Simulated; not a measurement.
# Li$_{2}$Pd (P6/mmm)

All numbers below come from an electronic-structure code, DFT PBEsol, scalar-relativistic, plane waves, PAW.

Plane waves to 420 eV, a k mesh through Γ of 12×12×16 on the computed 3-atom cell and Gaussian smearing (0.10 eV); no spin polarisation.

The structure is relaxed at this level of theory with its symmetry kept. Whether it is the stable form of this composition wasn't checked.

```xyz
3
Lattice="4.2006 0.0000 0.0000 -2.1003 3.6378 0.0000 0.0000 0.0000 2.6621" Properties=species:S:1:pos:R:3 pbc="T T T"
Li    0.0000    2.4252    1.3310
Li    2.1003    1.2126    1.3310
Pd    0.0000    0.0000    0.0000
```

Formation energy from the elements' standard states (uncorrected)?

-0.334 eV/atom.

Density of states at the Fermi level?

0.72 states/eV per cell.

Bulk modulus?

54 GPa.

Its pressure derivative?

4.1.

Bader charges (e)?

Li (2 in the cell) 0.82, Pd (1 in the cell) -1.64.

Run times: 11 of the runs behind this needed 1.6 to 56 s of wall time each (median 20 s), on 1 to 4 threads of Arm Neoverse N1 or Arm Neoverse V1 (where recorded). Some hosts were shared with other jobs. The program was a development build.
